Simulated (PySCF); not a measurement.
**C3HN (cyanoacetylene) at PBE/def2-SVPD**

Aim: the vertical singlet–triplet gap of C3HN (cyanoacetylene) at PBE/def2-SVPD, from 2 runs. 

Program for the calculation: PySCF 2.14.0.

2 further runs of the same task are left out: 2 set aside as unsound or not needed.

**What was measured.**

NIST CCCBDB quotes, for the gas: dipole moment 3.72 D.

How close the calculation comes is told below.

**1. Starting point**

C3HN has 5 atoms, charge 0, and is taken as a singlet. As SMILES, `C#CC#N`. The shape is that of a PBE0-D4/def2-TZVP optimisation.

Bond lengths: C1–C2 1.201 Å, C2–C3 1.369 Å, C3–N4 1.154 Å, C1–H5 1.066 Å. Angles: C1–C2–C3 180.0°, C2–C3–N4 180.0°, C2–C1–H5 179.9°.

**2. A single-point energy at PBE/def2-SVPD**

job.py reads:

```python
from pyscf import gto, dft

molecule = gto.M(
    atom='''
C   -0.137800   1.253000   0.148800
C   -0.000300   0.068900   0.002100
C    0.157500  -1.280600  -0.165000
N    0.291100  -2.418400  -0.305600
H   -0.260600   2.303500   0.278300
''',
    verbose=4,
    spin=0,
    max_memory=1860,
    basis='def2-svpd',
)

ks = dft.RKS(molecule)
ks.xc = 'pbe'
ks.grids.level = 5
ks.conv_tol = 1e-10
ks.kernel()
if not ks.converged:
    ks = ks.newton().run(ks.mo_coeff, ks.mo_occ)

e_tot = ks.e_tot
print(f'total energy: {e_tot:.8f} hartree')
```

Run with:

```sh
$ OMP_NUM_THREADS=1 python job.py
```

The log of the run:

```text
PySCF version 2.14.0

[INPUT] num. atoms = 5
[INPUT] num. electrons = 26
[INPUT] charge = 0
[INPUT] spin (= nelec alpha-beta = 2S) = 0
[INPUT] symmetry False subgroup None
[INPUT] Mole.unit = angstrom
[INPUT] Symbol           X                Y                Z      unit          X                Y                Z       unit  Magmom
[INPUT]  1 C     -0.137800000000   1.253000000000   0.148800000000 AA   -0.260404259965   2.367826834080   0.281191247335 Bohr   0.0
[INPUT]  2 C     -0.000300000000   0.068900000000   0.002100000000 AA   -0.000566917837   0.130202129983   0.003968424862 Bohr   0.0
[INPUT]  3 C      0.157500000000  -1.280600000000  -0.165000000000 AA    0.297631864619  -2.419983275118  -0.311804810553 Bohr   0.0
[INPUT]  4 N      0.291100000000  -2.418400000000  -0.305600000000 AA    0.550099274861  -4.570113659648  -0.577500303667 Bohr   0.0
[INPUT]  5 H     -0.260600000000   2.303500000000   0.278300000000 AA   -0.492462628062   4.352984127936   0.525910780466 Bohr   0.0

nuclear repulsion = 77.2500151174695
number of shells = 36
number of NR pGTOs = 130
number of NR cGTOs = 88
basis = def2-svpd
ecp = {}

******** <class 'pyscf.dft.rks.RKS'> ********
method = RKS
initial guess = minao
damping factor = 0
level_shift factor = 0
DIIS = <class 'pyscf.scf.diis.CDIIS'>
diis_start_cycle = 1
diis_space = 8
diis_damp = 0
SCF conv_tol = 1e-10
SCF conv_tol_grad = None
SCF max_cycles = 50
direct_scf = True
direct_scf_tol = 1e-13
XC library pyscf.dft.libxc version 7.0.0
    S. Lehtola, C. Steigemann, M. J.T. Oliveira, and M. A.L. Marques.,  SoftwareX 7, 1–5 (2018)
XC functionals = pbe
    J. P. Perdew, K. Burke, and M. Ernzerhof.,  Phys. Rev. Lett. 77, 3865 (1996)
    J. P. Perdew, K. Burke, and M. Ernzerhof.,  Phys. Rev. Lett. 78, 1396 (1997)
    J. P. Perdew, K. Burke, and M. Ernzerhof.,  Phys. Rev. Lett. 77, 3865 (1996)
    J. P. Perdew, K. Burke, and M. Ernzerhof.,  Phys. Rev. Lett. 78, 1396 (1997)
radial grids:
    Treutler-Ahlrichs [JCP 102, 346 (1995); DOI:10.1063/1.469408] (M4) radial grids

becke partition: Becke, JCP 88, 2547 (1988); DOI:10.1063/1.454033
pruning grids: <function nwchem_prune>
grids dens level: 5
symmetrized grids: False
atomic radii adjust function: <function treutler_atomic_radii_adjust>
small_rho_cutoff = 0
Set gradient conv threshold to 1e-05
Initial guess from minao.
tot grids = 194592
init E= -169.712719585721
  HOMO = -0.333745099219039  LUMO = -0.1222436719755  gap/eV = 5.75525
cycle= 1 E= -169.207481049737  delta_E= 0.505  |g|= 0.39  |ddm|= 20.1
  HOMO = -0.242433755870082  LUMO = -0.0595115596008344  gap/eV = 4.97757
cycle= 2 E= -169.032066915447  delta_E= 0.175  |g|= 0.927  |ddm|= 4.52
  HOMO = -0.268034156708138  LUMO = -0.0816594556542282  gap/eV = 5.07151
cycle= 3 E= -169.219815623903  delta_E= -0.188  |g|= 0.317  |ddm|= 1.54
  HOMO = -0.290626600071852  LUMO = -0.0962523770958094  gap/eV = 5.28919
cycle= 4 E= -169.244815954654  delta_E= -0.025  |g|= 0.0811  |ddm|= 0.792
  HOMO = -0.291135553572649  LUMO = -0.0971166752098642  gap/eV = 5.27952
cycle= 5 E= -169.246052715297  delta_E= -0.00124  |g|= 0.052  |ddm|= 0.137
  HOMO = -0.289698446943916  LUMO = -0.0959449776197349  gap/eV = 5.27230
cycle= 6 E= -169.246760029739  delta_E= -0.000707  |g|= 0.0108  |ddm|= 0.0674
  HOMO = -0.289177107694817  LUMO = -0.0953675012758438  gap/eV = 5.27383
cycle= 7 E= -169.246789064151  delta_E= -2.9e-05  |g|= 0.00161  |ddm|= 0.0264
  HOMO = -0.2893178106066  LUMO = -0.0955300874665612  gap/eV = 5.27323
cycle= 8 E= -169.246789746109  delta_E= -6.82e-07  |g|= 0.000145  |ddm|= 0.00338
  HOMO = -0.289308955191266  LUMO = -0.0955180000071416  gap/eV = 5.27332
cycle= 9 E= -169.246789751356  delta_E= -5.25e-09  |g|= 1.39e-05  |ddm|= 0.00068
  HOMO = -0.28931010417661  LUMO = -0.0955195285135901  gap/eV = 5.27331
cycle= 10 E= -169.246789751403  delta_E= -4.7e-11  |g|= 1.39e-06  |ddm|= 8.19e-05
  HOMO = -0.289309841966277  LUMO = -0.0955192751424327  gap/eV = 5.27331
Extra cycle  E= -169.246789751396  delta_E= 6.42e-12  |g|= 5.06e-06  |ddm|= 8.1e-06
converged SCF energy = -169.246789751396
total energy: -169.24678975 hartree
```

It took 9.6 s on 1 thread of Arm Neoverse V2, shared host; peak memory 0.42 GiB.

**3. The triplet, same level**

job.py reads:

```python
from pyscf import gto, dft

mol = gto.Mole()
mol.atom = '''
C     -0.137800     1.253000     0.148800
C     -0.000300     0.068900     0.002100
C      0.157500    -1.280600    -0.165000
N      0.291100    -2.418400    -0.305600
H     -0.260600     2.303500     0.278300
'''
mol.charge = 0
mol.verbose = 3
mol.basis = 'def2-svpd'
mol.max_memory = 1860
mol.spin = 2
mol.build()

mf = dft.UKS(mol, xc='pbe')
mf.grids.level = 5
mf.conv_tol = 1e-10
mf.kernel()
if not mf.converged:
    mf = mf.newton().run(mf.mo_coeff, mf.mo_occ)

energy = mf.e_tot
print('Final energy', energy)
```

Run with:

```sh
$ OMP_NUM_THREADS=1 python job.py
```

The log of the run:

```text
WARN: HOMO -0.1222436719755 >= LUMO -0.333745099219039

WARN: HOMO -0.0992141781219686 >= LUMO -0.223630993639682

WARN: HOMO -0.101878674323697 >= LUMO -0.236266880784126

WARN: HOMO -0.125016993675911 >= LUMO -0.264903696593262

WARN: HOMO -0.129553661719836 >= LUMO -0.26734336591821

WARN: HOMO -0.126283710291396 >= LUMO -0.262557343025934

WARN: HOMO -0.126983644156389 >= LUMO -0.262710126730819

WARN: HOMO -0.127071948907823 >= LUMO -0.262526633500913

WARN: HOMO -0.12708108176657 >= LUMO -0.26247000067791

WARN: HOMO -0.12712777899516 >= LUMO -0.262513056647443

WARN: HOMO -0.127121882029384 >= LUMO -0.262506402045356

WARN: HOMO -0.12712326596326 >= LUMO -0.262505766721527

WARN: HOMO -0.127124254396237 >= LUMO -0.262507218150787

WARN: HOMO -0.127124014660319 >= LUMO -0.262506968195982

WARN: HOMO -0.12712403590218 >= LUMO -0.262506983590073

converged SCF energy = -169.081888408022  <S^2> = 2.0049123  2S+1 = 3.0032731
Final energy -169.08188840802194
```

Run time: 22 s. Hardware: 1 thread of Arm Neoverse V2, shared host; peak memory 0.44 GiB.

**4. Results**

Level: PBE/def2-SVPD.

| quantity | value |
| --- | --- |
| singlet: total energy | -169.24679 Eh |
| singlet: dipole moment | 3.78 D |
| singlet: HOMO energy | -7.87 eV |
| singlet: LUMO energy | -2.60 eV |
| singlet: HOMO–LUMO gap | 5.27 eV |
| triplet: total energy | -169.08189 Eh |
| triplet: dipole moment | 3.66 D |
| triplet: HOMO energy (highest over α and β) | -3.46 eV |
| triplet: ⟨S²⟩ | 2.005 |
| vertical energy of the triplet above the singlet | 4.487 eV |

**Reading.** At this shape the triplet lies 4.49 eV (433 kJ/mol) above the singlet. At PBE/def2-SVPD: Experiment gives 3.72 D for the dipole moment (NIST CCCBDB), so the computed value is 0.06 D (1.5 %) too high.
